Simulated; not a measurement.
# AlNH4 (triplet): one geometry, many settings at distance Al1–H4 along a hydrogen transfer = 2.033 Å

Aim: run AlNH4 (triplet) at one geometry under a spread of methods and options, and see what each costs and gives.

Computed with an electronic-structure code, Gaussian basis. Level: the settings change from run to run.

5 further runs of the same task are left out: 3 that didn't finish, 2 set aside as unsound or not needed.

## 1. The geometry

The geometry derives from fragments relaxed apart (PBE0/def2-TZVP) and kept rigid, so it is no stationary point. A hydrogen atom is moved between rigid fragments.

6 atoms, charge 0, spin multiplicity 3.

Atoms are counted from 1 here; the program's logs count them from 0.

Bond lengths: Al1–H2 1.586 Å, Al1–H3 1.586 Å, N5–H6 1.040 Å. Angles: H2–Al1–H3 120.0°.

## 2. CCSD(T) on ROHF/cc-pVDZ

Input file in.yaml:

```yaml
crystal:
  periodic: [false, false, false]
  atoms:
    - {symbol: Al, position_ang: [-1.152639, 0.022483, 0.000000]}
    - {symbol: H, position_ang: [-1.945563, 1.395868, 0.000000]}
    - {symbol: H, position_ang: [-1.945563, -1.350901, 0.000000]}
    - {symbol: H, position_ang: [0.880361, 0.022483, 0.000000]}
    - {symbol: N, position_ang: [2.255361, 0.022483, 0.000000]}
    - {symbol: H, position_ang: [2.524443, -0.981743, 0.000000]}
basis:
  gaussian: {orbitals: cc-pVDZ}
magnetization: {spin_polarized: false, initial_magnetization: 2}
hamiltonian: {pseudopotentials: {relativity: scalar}}
correlation: {method: ccsd_t, electrons: all}
output: {forces: true}
```

Started as:

```
> dft run in.yaml --threads 1 --pin off --events-out ev --progress --plain --max-ram 2393MiB
```

Output:

```text
Functional definition: HF
  name "HF"
  cite "Fock, Z. Phys. 61, 126 (1930) doi:10.1007/BF01340294"
  parent pbe
  exchange = exact_x
  correlation = 0
492 factors; integrals over basis functions are off by at most 1.4e-3 eV
mean field evaluation 1: about -8133.7213 eV, gradient 1.5e1 eV
mean field evaluation 2: about -8133.7508 eV, gradient 1.5e1 eV
mean field evaluation 4: about -8134.9341 eV, gradient 2.5e0 eV
mean field evaluation 8: about -8134.9693 eV, gradient 3.5e-1 eV
mean field evaluation 16: about -8134.9772 eV, gradient 3.4e-5 eV
mean field evaluation 32: about -8132.5182 eV, gradient 1.1e1 eV
mean field evaluation 64: about -8132.7537 eV, gradient 2.5e-1 eV
mean field evaluation 96: about -8127.6603 eV, gradient 7.1e0 eV
mean field evaluation 128: about -8132.3379 eV, gradient 5.4e-1 eV
mean field -8134.97718642 eV, -298.9548975155 hartree, gradient 1.2e-6 eV, S^2 2.000000; 6 other end points of the search recorded, 0 dependent functions left out
determinant -8134.97718642 eV, -298.9548975155 hartree, with singles and doubles -8142.34330143 eV, -299.2255972492 hartree
determinant -8132.75463013 eV, -298.8732200781 hartree, with singles and doubles -8140.36200040 eV, -299.1527857792 hartree
determinant -8132.34196706 eV, -298.8580549900 hartree, with singles and doubles -8139.59346319 eV, -299.1245425577 hartree
reference -8134.97718642 eV, -298.9548975155 hartree; 13, 11 occupied and 39, 41 virtual orbitals, 492 factors
second order -6.07746779 eV of doubles, -0.22863358 eV of singles
cycle   1  -7.36591405 eV  change    2.0e-4 eV  update   9.2e-4
cycle   2  -7.36592307 eV  change   -9.0e-6 eV  update   5.9e-4
cycle   3  -7.36582438 eV  change    9.9e-5 eV  update   3.5e-4
cycle   4  -7.36585957 eV  change   -3.5e-5 eV  update   1.1e-4
cycle   5  -7.36602081 eV  change   -1.6e-4 eV  update   4.5e-5
cycle   6  -7.36608597 eV  change   -6.5e-5 eV  update   1.7e-5
cycle   7  -7.36608724 eV  change   -1.3e-6 eV  update   1.0e-5
cycle   8  -7.36607202 eV  change    1.5e-5 eV  update   5.2e-6
cycle   9  -7.36607062 eV  change    1.4e-6 eV  update   1.6e-6
cycle  10  -7.36607063 eV  change   -1.9e-8 eV  update   7.9e-7
cycle  11  -7.36607169 eV  change   -1.1e-6 eV  update   3.2e-7
perturbative correction -0.15880149 eV, -0.0058358471 hartree
the calculation of the forces begins
Total energy: -8142.50205960 eV, -299.2314315042 hartree
Relativity: scalar
Atom 0 at    -1.152639     0.022483     0.000000 Å, force     0.581746    -0.027984    -0.000000 eV/Å
Atom 1 at    -1.945563     1.395868     0.000000 Å, force    -0.051240     0.113296     0.000000 eV/Å
Atom 2 at    -1.945563    -1.350901     0.000000 Å, force    -0.067922    -0.122839    -0.000000 eV/Å
Atom 3 at     0.880361     0.022483     0.000000 Å, force     1.491411    -0.297659    -0.000000 eV/Å
Atom 4 at     2.255361     0.022483     0.000000 Å, force    -1.568647     0.836325     0.000000 eV/Å
Atom 5 at     2.524443    -0.981743     0.000000 Å, force    -0.385348    -0.501140     0.000000 eV/Å
Dipole moment:    -0.116247    -0.258846     0.000000 e Å
```

Run time: 36 s. Hardware: 1 thread of Arm Neoverse V1, shared host; peak memory 0.29 GiB.

From the report: correlation -7.5249 eV; T1 0.019; largest double amplitude 0.05.

## 3. MRCISD+Q(4,3)/STO-3G

Edit in.yaml of step 2 so:

```diff
@@ -10,6 +10,4 @@
 basis:
-  gaussian: {orbitals: cc-pVDZ}
+  gaussian: {orbitals: STO-3G}
 magnetization: {spin_polarized: false, initial_magnetization: 2}
-hamiltonian: {pseudopotentials: {relativity: scalar}}
-correlation: {method: ccsd_t, electrons: all}
-output: {forces: true}
+correlation: {method: fic_mrcisd_q, electrons: outside_noble_gas, active_space: {window: {electrons: 4, orbitals: 3}}}
```

Same command.

Output:

```text
Functional definition: HF
  name "HF"
  cite "Fock, Z. Phys. 61, 126 (1930) doi:10.1007/BF01340294"
  parent pbe
  exchange = exact_x
  correlation = 0
204 factors; integrals over basis functions are off by at most 3.5e-5 eV
mean field evaluation 1: about -8022.5746 eV, gradient 1.4e1 eV
mean field evaluation 2: about -8022.6143 eV, gradient 1.4e1 eV
mean field evaluation 4: about -8023.9237 eV, gradient 1.2e0 eV
mean field evaluation 8: about -8023.9381 eV, gradient 4.1e-3 eV
mean field -8023.93809898 eV, -294.8742863168 hartree, gradient 1.1e-6 eV, S^2 2.000000; 0 other end points of the search recorded, 0 dependent functions left out
reference -8023.93809898 eV, -294.8742863168 hartree; 13, 11 occupied and 5, 7 virtual orbitals, 204 factors
state -8023.93809898 eV, -294.8742863168 hartree
contracted CI cycle   1: correlation 0.00000000 eV, 0.0000000000 hartree, residual 1.03e1 eV
contracted CI cycle   2: correlation -2.80510832 eV, -0.1030858295 hartree, residual 2.16e0 eV
contracted CI cycle   3: correlation -2.93991562 eV, -0.1080399062 hartree, residual 5.36e-1 eV
contracted CI cycle   4: correlation -2.94841674 eV, -0.1083523166 hartree, residual 1.79e-1 eV
contracted CI cycle   5: correlation -2.94956915 eV, -0.1083946671 hartree, residual 7.33e-2 eV
contracted CI cycle   6: correlation -2.94975908 eV, -0.1084016469 hartree, residual 3.41e-2 eV
contracted CI cycle   7: correlation -2.94979325 eV, -0.1084029024 hartree, residual 1.36e-2 eV
contracted CI cycle   8: correlation -2.94979955 eV, -0.1084031339 hartree, residual 5.54e-3 eV
contracted CI cycle   9: correlation -2.94980040 eV, -0.1084031653 hartree, residual 2.09e-3 eV
contracted CI cycle  10: correlation -2.94980054 eV, -0.1084031705 hartree, residual 6.63e-4 eV
state -8023.93809898 eV, -294.8742863168 hartree; corrected -8027.17563952 eV, -294.9932637372 hartree
WARN: 1 active orbitals are nearly empty or full. The corrections depend on them more than the energy does, and are more stable in an active space without them
Total energy: -8027.17563952 eV, -294.9932637372 hartree
```

Wall time 0.36 s (1 thread of Arm Neoverse V1, shared host).

From the report: 4 determinants; active occupations 2.00, 1.00, 1.00. 

## 4. MP2 on UHF/cc-pVDZ

Edit in.yaml of step 3 so:

```diff
@@ -10,4 +10,5 @@
 basis:
-  gaussian: {orbitals: STO-3G}
-magnetization: {spin_polarized: false, initial_magnetization: 2}
-correlation: {method: fic_mrcisd_q, electrons: outside_noble_gas, active_space: {window: {electrons: 4, orbitals: 3}}}
+  gaussian: {orbitals: cc-pVDZ}
+magnetization: {spin_polarized: true, initial_magnetization: 2}
+correlation: {method: mp2, electrons: valence}
+output: {forces: true}
```

Launched as before.

Output:

```text
Functional definition: HF
  name "HF"
  cite "Fock, Z. Phys. 61, 126 (1930) doi:10.1007/BF01340294"
  parent pbe
  exchange = exact_x
  correlation = 0
492 factors; integrals over basis functions are off by at most 1.4e-3 eV
mean field evaluation 1: about -8122.3787 eV, gradient 1.3e1 eV
mean field evaluation 2: about -8122.4113 eV, gradient 1.3e1 eV
mean field evaluation 4: about -8123.8536 eV, gradient 2.5e0 eV
mean field evaluation 8: about -8123.9971 eV, gradient 2.1e-1 eV
mean field -8123.99917707 eV, -298.5514631128 hartree, gradient 2.9e-6 eV, S^2 2.086647; 0 other end points of the search recorded, 0 dependent functions left out
6 core orbitals not correlated: weight in the atoms' cores, before any rotation towards them, 1.000 or more for the frozen orbitals, at most 0.000 for the correlated occupied ones
reference -8123.99917707 eV, -298.5514631128 hartree; 7, 5 occupied and 39, 41 virtual orbitals, 492 factors
second order -5.45989393 eV of doubles, -0.00000000 eV of singles
the calculation of the forces begins
mean field evaluation 16: about -8123.9476 eV, gradient 3.1e-1 eV
Total energy: -8129.45907099 eV, -298.7521105137 hartree
Atom 0 at    -1.152639     0.022483     0.000000 Å, force     0.560994    -0.028437    -0.000000 eV/Å
Atom 1 at    -1.945563     1.395868     0.000000 Å, force     0.012886     0.048217     0.000000 eV/Å
Atom 2 at    -1.945563    -1.350901     0.000000 Å, force    -0.005089    -0.059485    -0.000000 eV/Å
Atom 3 at     0.880361     0.022483     0.000000 Å, force     1.872218    -0.272238     0.000000 eV/Å
Atom 4 at     2.255361     0.022483     0.000000 Å, force    -2.018026     0.568826    -0.000000 eV/Å
Atom 5 at     2.524443    -0.981743     0.000000 Å, force    -0.422983    -0.256883     0.000000 eV/Å
Dipole moment:    -0.182823    -0.265868     0.000000 e Å
```

Run time: 0.84 s. Hardware: 1 thread of Arm Neoverse V1, shared host.

From the report: ⟨S²⟩ of the determinant 2.087 (pure triplet: 2.00).

## 5. HF/6-31G

Edit in.yaml of step 4 so:

```diff
@@ -10,5 +10,5 @@
 basis:
-  gaussian: {orbitals: cc-pVDZ}
-magnetization: {spin_polarized: true, initial_magnetization: 2}
-correlation: {method: mp2, electrons: valence}
-output: {forces: true}
+  gaussian: {orbitals: 6-31G}
+magnetization: {spin_polarized: false, initial_magnetization: 2}
+hamiltonian: {xc: hf}
+output: {orbitals: {seedname: orbitals}}
```

The command is unchanged.

Output:

```text
Functional definition: HF
  name "HF"
  cite "Fock, Z. Phys. 61, 126 (1930) doi:10.1007/BF01340294"
  parent pbe
  exchange = exact_x
  correlation = 0
398 factors; integrals over basis functions are off by at most 3.1e-4 eV
mean field evaluation 1: about -8120.6812 eV, gradient 1.4e1 eV
mean field evaluation 2: about -8120.6831 eV, gradient 1.4e1 eV
mean field evaluation 4: about -8121.7249 eV, gradient 2.2e0 eV
mean field evaluation 8: about -8121.7615 eV, gradient 2.8e-1 eV
mean field evaluation 16: about -8119.4573 eV, gradient 1.0e1 eV
mean field evaluation 32: about -8119.6862 eV, gradient 9.6e0 eV
mean field evaluation 64: about -8121.7574 eV, gradient 2.8e-1 eV
mean field -8121.77191217 eV, -298.4696126375 hartree, gradient 1.4e-5 eV, S^2 2.000000; 0 other end points of the search recorded, 0 dependent functions left out
reference -8121.77191217 eV, -298.4696126375 hartree; 13, 11 occupied and 17, 19 virtual orbitals, 398 factors
Total energy: -8121.77191217 eV, -298.4696126375 hartree
```

It took 0.27 s on 1 thread of Arm Neoverse V1, shared host.

## 6. MRCISD+Q(8,6)/STO-3G

Edit in.yaml of step 5 so:

```diff
@@ -10,5 +10,6 @@
 basis:
-  gaussian: {orbitals: 6-31G}
+  gaussian: {orbitals: STO-3G}
 magnetization: {spin_polarized: false, initial_magnetization: 2}
-hamiltonian: {xc: hf}
-output: {orbitals: {seedname: orbitals}}
+hamiltonian: {pseudopotentials: {relativity: none}}
+correlation: {method: fic_mrcisd_q, electrons: valence, active_space: {window: {electrons: 8, orbitals: 6}, states: [{multiplicity: 3, weights: [1, 1, 1]}], root: 2}}
+scf: {lower_state_search: full}
```

The command is unchanged.

Output:

```text
Functional definition: HF
  name "HF"
  cite "Fock, Z. Phys. 61, 126 (1930) doi:10.1007/BF01340294"
  parent pbe
  exchange = exact_x
  correlation = 0
284 factors; integrals over basis functions are off by at most 5.0e-8 eV
mean field evaluation 1: about -8022.5784 eV, gradient 1.4e1 eV
mean field evaluation 2: about -8022.6141 eV, gradient 1.4e1 eV
mean field evaluation 4: about -8023.9241 eV, gradient 1.2e0 eV
mean field evaluation 8: about -8023.9382 eV, gradient 4.0e-3 eV
mean field evaluation 16: about -7975.9572 eV, gradient 4.5e1 eV
mean field evaluation 32: about -8023.7637 eV, gradient 3.5e0 eV
mean field evaluation 64: about -8023.9382 eV, gradient 3.7e-6 eV
mean field -8023.93817167 eV, -294.8742889881 hartree, gradient 1.2e-6 eV, S^2 2.000000; 5 other end points of the search recorded, 0 dependent functions left out
reference -8023.93817167 eV, -294.8742889881 hartree; 13, 11 occupied and 5, 7 virtual orbitals, 284 factors
state -8025.21018906 eV, -294.9210347650 hartree
state -8021.64554669 eV, -294.7900365743 hartree
state -8020.46299408 eV, -294.7465785674 hartree
contracted CI cycle   1: correlation 0.00000000 eV, 0.0000000000 hartree, residual 8.37e0 eV
contracted CI cycle   2: correlation -1.72890506 eV, -0.0635360892 hartree, residual 1.82e0 eV
contracted CI cycle   3: correlation -1.81382608 eV, -0.0666568791 hartree, residual 3.97e-1 eV
contracted CI cycle   4: correlation -1.81778555 eV, -0.0668023867 hartree, residual 1.02e-1 eV
contracted CI cycle   5: correlation -1.81805590 eV, -0.0668123219 hartree, residual 2.74e-2 eV
contracted CI cycle   6: correlation -1.81807374 eV, -0.0668129777 hartree, residual 7.92e-3 eV
contracted CI cycle   7: correlation -1.81807527 eV, -0.0668130338 hartree, residual 2.63e-3 eV
contracted CI cycle   8: correlation -1.81807542 eV, -0.0668130394 hartree, residual 8.61e-4 eV
state -8025.21018906 eV, -294.9210347650 hartree; corrected -8027.12288694 eV, -294.9913251156 hartree
contracted CI cycle   1: correlation 0.00000000 eV, 0.0000000000 hartree, residual 8.00e0 eV
contracted CI cycle   2: correlation -1.60638123 eV, -0.0590334215 hartree, residual 1.68e0 eV
contracted CI cycle   3: correlation -1.68030818 eV, -0.0617501868 hartree, residual 3.29e-1 eV
contracted CI cycle   4: correlation -1.68323316 eV, -0.0618576775 hartree, residual 8.96e-2 eV
contracted CI cycle   5: correlation -1.68348080 eV, -0.0618667785 hartree, residual 3.04e-2 eV
contracted CI cycle   6: correlation -1.68350451 eV, -0.0618676495 hartree, residual 1.10e-2 eV
contracted CI cycle   7: correlation -1.68350771 eV, -0.0618677671 hartree, residual 3.84e-3 eV
contracted CI cycle   8: correlation -1.68350824 eV, -0.0618677866 hartree, residual 1.80e-3 eV
contracted CI cycle   9: correlation -1.68350842 eV, -0.0618677931 hartree, residual 1.29e-3 eV
contracted CI cycle  10: correlation -1.68350847 eV, -0.0618677952 hartree, residual 4.93e-4 eV
state -8021.64554669 eV, -294.7900365743 hartree; corrected -8023.41243969 eV, -294.8549686942 hartree
contracted CI cycle   1: correlation 0.00000000 eV, 0.0000000000 hartree, residual 8.24e0 eV
contracted CI cycle   2: correlation -1.69991768 eV, -0.0624708225 hartree, residual 1.71e0 eV
contracted CI cycle   3: correlation -1.78285794 eV, -0.0655188208 hartree, residual 4.07e-1 eV
contracted CI cycle   4: correlation -1.78818210 eV, -0.0657144802 hartree, residual 1.47e-1 eV
contracted CI cycle   5: correlation -1.78903779 eV, -0.0657459261 hartree, residual 6.56e-2 eV
contracted CI cycle   6: correlation -1.78917478 eV, -0.0657509604 hartree, residual 2.61e-2 eV
contracted CI cycle   7: correlation -1.78919286 eV, -0.0657516249 hartree, residual 9.20e-3 eV
contracted CI cycle   8: correlation -1.78919501 eV, -0.0657517038 hartree, residual 2.88e-3 eV
contracted CI cycle   9: correlation -1.78919524 eV, -0.0657517123 hartree, residual 9.92e-4 eV
state -8020.46299408 eV, -294.7465785674 hartree; corrected -8022.35155230 eV, -294.8159818018 hartree
state -8023.99050601 eV, -294.8762122399 hartree
state -8020.67287925 eV, -294.7542917051 hartree
state -8019.80785387 eV, -294.7225026087 hartree
contracted CI cycle   1: correlation 0.00000000 eV, 0.0000000000 hartree, residual 1.02e1 eV
contracted CI cycle   2: correlation -2.70525821 eV, -0.0994164056 hartree, residual 2.46e0 eV
contracted CI cycle   3: correlation -2.85752151 eV, -0.1050119784 hartree, residual 5.50e-1 eV
contracted CI cycle   4: correlation -2.86603902 eV, -0.1053249912 hartree, residual 1.59e-1 eV
contracted CI cycle   5: correlation -2.86662113 eV, -0.1053463834 hartree, residual 5.22e-2 eV
contracted CI cycle   6: correlation -2.86668402 eV, -0.1053486947 hartree, residual 1.63e-2 eV
contracted CI cycle   7: correlation -2.86669115 eV, -0.1053489566 hartree, residual 4.78e-3 eV
contracted CI cycle   8: correlation -2.86669165 eV, -0.1053489752 hartree, residual 1.25e-3 eV
state -8023.99050601 eV, -294.8762122399 hartree; corrected -8027.11699192 eV, -294.9911084776 hartree
contracted CI cycle   1: correlation 0.00000000 eV, 0.0000000000 hartree, residual 9.70e0 eV
contracted CI cycle   2: correlation -2.44442405 eV, -0.0898309271 hartree, residual 2.14e0 eV
contracted CI cycle   3: correlation -2.56081084 eV, -0.0941080625 hartree, residual 4.81e-1 eV
contracted CI cycle   4: correlation -2.56657704 eV, -0.0943199667 hartree, residual 1.32e-1 eV
contracted CI cycle   5: correlation -2.56697455 eV, -0.0943345746 hartree, residual 3.90e-2 eV
contracted CI cycle   6: correlation -2.56701100 eV, -0.0943359143 hartree, residual 1.19e-2 eV
contracted CI cycle   7: correlation -2.56701483 eV, -0.0943360550 hartree, residual 4.00e-3 eV
contracted CI cycle   8: correlation -2.56701524 eV, -0.0943360702 hartree, residual 1.35e-3 eV
state -8020.67287925 eV, -294.7542917051 hartree; corrected -8023.44404709 eV, -294.8561302449 hartree
contracted CI cycle   1: correlation 0.00000000 eV, 0.0000000000 hartree, residual 1.05e1 eV
contracted CI cycle   2: correlation -2.85599115 eV, -0.1049557387 hartree, residual 2.79e0 eV
contracted CI cycle   3: correlation -3.04312028 eV, -0.1118326075 hartree, residual 8.02e-1 eV
contracted CI cycle   4: correlation -3.05739958 eV, -0.1123573623 hartree, residual 2.48e-1 eV
contracted CI cycle   5: correlation -3.05884435 eV, -0.1124104567 hartree, residual 7.14e-2 eV
contracted CI cycle   6: correlation -3.05895341 eV, -0.1124144643 hartree, residual 2.14e-2 eV
contracted CI cycle   7: correlation -3.05896347 eV, -0.1124148342 hartree, residual 7.40e-3 eV
contracted CI cycle   8: correlation -3.05896457 eV, -0.1124148744 hartree, residual 2.65e-3 eV
contracted CI cycle   9: correlation -3.05896471 eV, -0.1124148796 hartree, residual 7.82e-4 eV
state -8019.80785387 eV, -294.7225026087 hartree; corrected -8023.16348834 eV, -294.8458199008 hartree
state -8023.99050601 eV, -294.8762122399 hartree; corrected -8027.11699192 eV, -294.9911084776 hartree
state -8020.67287925 eV, -294.7542917051 hartree; corrected -8023.44404709 eV, -294.8561302449 hartree
state -8019.80785387 eV, -294.7225026087 hartree; corrected -8023.16348834 eV, -294.8458199008 hartree
WARN: the results are in doubt because another end's mean lies 0.949 eV lower, and its corrected mean 0.279 eV higher
Total energy: -8023.16348834 eV, -294.8458199008 hartree
In doubt: another end's mean lies 0.949 eV lower, and its corrected mean 0.279 eV higher
```

Wall time 3.1 s (1 thread of Arm Neoverse V1, shared host).

From the report: 112 determinants; active occupations (of the averaged states) 2.00, 1.99, 1.66, 1.33, 0.68, 0.34. The program marks this result as in doubt; its last lines say why.

[end of part 1 of 2]
